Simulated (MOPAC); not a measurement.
# PF3 (phosphorus trifluoride) at PM3

What is the adiabatic ionisation energy of PF3 (phosphorus trifluoride) at PM3? 

The calculation is run with MOPAC 23.2.5.

6 further runs of the same task are left out: 6 set aside as unsound or not needed.

**Experimental background.**

From NIST CCCBDB, for the gas: dipole moment 1.03 D.

From NIST-JANAF tables, for the gas at 298.15 K: heat of formation -229.1 kcal/mol.

How close the calculation comes is told below.

## 1. Starting point

The species is PF3 (4 atoms), meant as a singlet with charge 0. As SMILES, `FP(F)F`. All atoms were displaced at random from a relaxed shape. The run starts from this shape.

Bond lengths: F1–P2 1.596 Å, P2–F3 1.575 Å, P2–F4 1.564 Å. Angles: F1–P2–F3 96.9°, F1–P2–F4 98.0°, F3–P2–F4 97.8°.

## 2. A geometry optimisation at PM3

Contents of mol.mop:

```
MULLIK CYCLES=300 DISP GNORM=0.02 GRADIENTS EF PM3 AUX(PRECISION=6) THREADS=1
optimise of F3P

F      0.838624    -0.671134     0.884894
P     -0.302840     0.325562     0.383825
F     -1.055360    -0.700808    -0.543745
F      0.518774     1.053548    -0.730008
```

On the command line:

```
$ mopac mol.mop
```

mol.out:

```text
MOPAC v23.2.5
PM3 CALCULATION RESULTS
[...]
 *  GNORM      - EXIT WHEN GRADIENT NORM DROPS BELOW 0.020
[...]
           Empirical Formula: F3 P  =     4 atoms
      MOLECULAR POINT GROUP   :   C1
[...]
 CYCLE:     1 TIME:   0.008 TIME LEFT:  2.00D  GRAD.:    29.137 HEAT: -251.4725
[...]
 CYCLE:    22 TIME:   0.000 TIME LEFT:  2.00D  GRAD.:     0.021 HEAT: -252.1739
[...]
     SCF FIELD WAS ACHIEVED
[...]
                              SUM =       -252.17387 KCAL/MOL = FINAL HEAT OF FORMATION
          TOTAL ENERGY            =      -1447.18044 EV
          ELECTRONIC ENERGY       =      -2927.75663 EV
          CORE-CORE REPULSION     =       1480.57619 EV
          COSMO AREA              =         85.12 SQUARE ANGSTROMS
          COSMO VOLUME            =         68.14 CUBIC ANGSTROMS
          GRADIENT NORM           =          0.02129          =       0.01064 PER ATOM
          IONIZATION POTENTIAL    =         10.704609 EV
          HOMO LUMO ENERGIES (EV) =        -10.705  1.163
          NO. OF FILLED LEVELS    =         13
          MOLECULAR WEIGHT        =         87.9690         POINT GROUP:  C3v
[...]
                             CARTESIAN COORDINATES
   1    F        0.820274926    -0.649135659     0.850121217
   2    P       -0.309718509     0.324513618     0.400465514
   3    F       -1.027642419    -0.689099013    -0.539797754
   4    F        0.518188288     1.021179293    -0.720429834
           Empirical Formula: F3 P  =     4 atoms
      MOLECULAR POINT GROUP   :   C3v
[...]
              NET ATOMIC CHARGES AND DIPOLE CONTRIBUTIONS
  ATOM NO.   TYPE          CHARGE      No. of ELECS.   s-Pop       p-Pop
    1          F          -0.340824        7.3408     1.69347     5.64735
    2          P           1.022471        3.9775     1.81652     2.16101
    3          F          -0.340806        7.3408     1.69345     5.64736
    4          F          -0.340841        7.3408     1.69349     5.64735
 DIPOLE           X         Y         Z       TOTAL
 POINT-CHG.    -2.030     2.113     2.638     3.943
 HYBRID         0.869    -0.905    -1.130     1.688
 SUM           -1.161     1.208     1.508     2.254
[...]
 * JOB ENDED NORMALLY *
[...]
```

Run time: 0.08 s. Hardware: 1 thread of Arm Neoverse N1, shared host.

Steps, from the record of the run:

| step | energy from the first frame kept (eV) | largest force (eV/Å) |
| --- | --- | --- |
| 0 | 0.0000 | 0.9051 |
| 1 | -0.0128 | 0.9713 |
| 2 | -0.0188 | 0.7133 |
| 3 | -0.0280 | 0.2564 |
| 4 | -0.0296 | 0.1529 |
| 5 | -0.0302 | 0.0707 |
| 6 | -0.0303 | 0.0269 |
| 7 | -0.0304 | 0.0162 |
| 8 | -0.0304 | 0.0134 |
| 9 | -0.0304 | 0.0052 |
| 10 | -0.0304 | 0.0016 |
| 11 | -0.0304 | 0.0011 |
| 12 | -0.0304 | 0.0009 |
| 13 | -0.0304 | 0.0007 |
| 14 | -0.0304 | 0.0006 |
| 15 | -0.0304 | 0.0006 |
| 16 | -0.0304 | 0.0005 |
| 17 | -0.0304 | 0.0006 |
| 18 | -0.0304 | 0.0007 |
| 19 | -0.0304 | 0.0015 |
| 20 | -0.0304 | 0.0006 |
| 21 | -0.0304 | 0.0006 |

After the run. Bond lengths: F1–P2 1.558 Å, P2–F3 1.558 Å, P2–F4 1.558 Å. Angles: F1–P2–F3 95.8°, F1–P2–F4 95.8°, F3–P2–F4 95.8°.

## 3. The doublet cation: a structure relaxation at PM3

Contents of mol.mop:

```
PM3 GNORM=0.05 CYCLES=300 UHF DOUBLET CHARGE=1 DISP THREADS=1 AUX(PRECISION=6)
F3P

F      0.820275 +1    -0.649136 +1     0.850121 +1
P     -0.309719 +1     0.324514 +1     0.400466 +1
F     -1.027642 +1    -0.689099 +1    -0.539798 +1
F      0.518188 +1     1.021179 +1    -0.720430 +1
```

On the command line:

```
$ mopac mol.mop
```

mol.out, cut to the lines that bear on the results:

```text
MOPAC v23.2.5
PM3 CALCULATION RESULTS
[...]
 *  GNORM      - EXIT WHEN GRADIENT NORM DROPS BELOW 0.050
[...]
           Empirical Formula: F3 P  =     4 atoms
      MOLECULAR POINT GROUP   :   C3v
[...]
 CYCLE:     1 TIME:   0.008 TIME LEFT:  2.00D  GRAD.:   160.911 HEAT: -8.984221
[...]
 CYCLE:    13 TIME:   0.000 TIME LEFT:  2.00D  GRAD.:     0.037 HEAT: -25.74806
[...]
     SCF FIELD WAS ACHIEVED
[...]
                              SUM =        -25.74806 KCAL/MOL = FINAL HEAT OF FORMATION
          TOTAL ENERGY            =      -1437.36169 EV
          ELECTRONIC ENERGY       =      -2909.05032 EV
          CORE-CORE REPULSION     =       1471.68863 EV
          COSMO AREA              =         83.76 SQUARE ANGSTROMS
          COSMO VOLUME            =         65.88 CUBIC ANGSTROMS
          GRADIENT NORM           =          0.03709          =       0.01855 PER ATOM
          IONIZATION POTENTIAL    =         16.064445 EV
          ALPHA SOMO LUMO (EV)    =        -16.064 -5.442
          BETA  SOMO LUMO (EV)    =        -22.138 -8.739
          NO. OF ALPHA ELECTRONS  =         13
          NO. OF BETA  ELECTRONS  =         12
          MOLECULAR WEIGHT        =         87.9690         POINT GROUP:  C3v
[...]
                             CARTESIAN COORDINATES
   1    F        0.808047365    -0.628341269     0.960197209
   2    P       -0.194093805     0.204754524     0.251737934
   3    F       -1.135283640    -0.664842566    -0.495359974
   4    F        0.490421731     1.129042219    -0.685041429
           Empirical Formula: F3 P  =     4 atoms
      MOLECULAR POINT GROUP   :   C3v
[...]
              NET ATOMIC CHARGES AND DIPOLE CONTRIBUTIONS
  ATOM NO.   TYPE          CHARGE      No. of ELECS.   s-Pop       p-Pop
    1          F          -0.255361        7.2554     1.69454     5.56082
    2          P           1.766086        3.2339     1.43428     1.79963
    3          F          -0.255344        7.2553     1.69453     5.56081
    4          F          -0.255381        7.2554     1.69457     5.56081
 DIPOLE           X         Y         Z       TOTAL
 POINT-CHG.    -1.688     1.762     2.208     3.291
 HYBRID         0.314    -0.328    -0.411     0.613
 SUM           -1.374     1.434     1.797     2.678
[...]
                    (S**2)  =    0.756637
[...]
 * JOB ENDED NORMALLY *
[...]
```

Wall time 0.08 s (1 thread of Arm Neoverse N1, shared host).

The path in brief:

| step | energy from the first frame kept (eV) | largest force (eV/Å) |
| --- | --- | --- |
| 0 | 0.0000 | 5.7330 |
| 1 | -0.3489 | 4.2445 |
| 2 | -0.4618 | 4.7991 |
| 3 | -0.5431 | 2.8733 |
| 4 | -0.6940 | 1.3762 |
| 5 | -0.7223 | 0.3055 |
| 6 | -0.7259 | 0.0974 |
| 7 | -0.7264 | 0.0439 |
| 8 | -0.7267 | 0.0324 |
| 9 | -0.7269 | 0.0349 |
| 10 | -0.7269 | 0.0187 |
| 11 | -0.7269 | 0.0041 |
| 12 | -0.7269 | 0.0013 |

After the run. Bond lengths: F1–P2 1.483 Å, P2–F3 1.483 Å, P2–F4 1.483 Å. Angles: F1–P2–F3 109.9°, F1–P2–F4 109.9°, F3–P2–F4 109.9°.

## 4. Summary of results

At PM3:

| quantity | value |
| --- | --- |
| run 1, PM3: total energy at the end | -53.18290 Eh |
| run 1, PM3: dipole moment | 2.25 D |
| run 1, PM3: HOMO energy | -10.71 eV |
| run 1, PM3: LUMO energy | 1.16 eV |
| run 1, PM3: HOMO–LUMO gap | 11.87 eV |
| run 1, PM3: heat of formation | -252.2 kcal/mol |
| doublet cation: total energy at the end | -52.82207 Eh |
| doublet cation: HOMO energy (over α and β) | -16.06 eV |
| doublet cation: LUMO energy (over α and β) | -8.74 eV |
| doublet cation: heat of formation | -25.7 kcal/mol |
| doublet cation: ⟨S²⟩ | 0.757 |
| adiabatic ionisation energy (to the doublet cation, no zero-point term) | 9.819 eV |

The adiabatic ionisation energy (to the doublet cation, no zero-point term) is 9.82 eV (947 kJ/mol). The optimisation (run 1, PM3) took 21 steps and changed the energy by -0.030 eV. The measured dipole moment is 1.03 D (NIST CCCBDB); the computed value is 1.22 D (119 %) too high. The measured heat of formation at 298 K is -229.1 kcal/mol (NIST-JANAF tables); the method is off by -23.1 kcal/mol. The optimisation (doublet cation) took 12 steps and changed the energy by -0.727 eV.
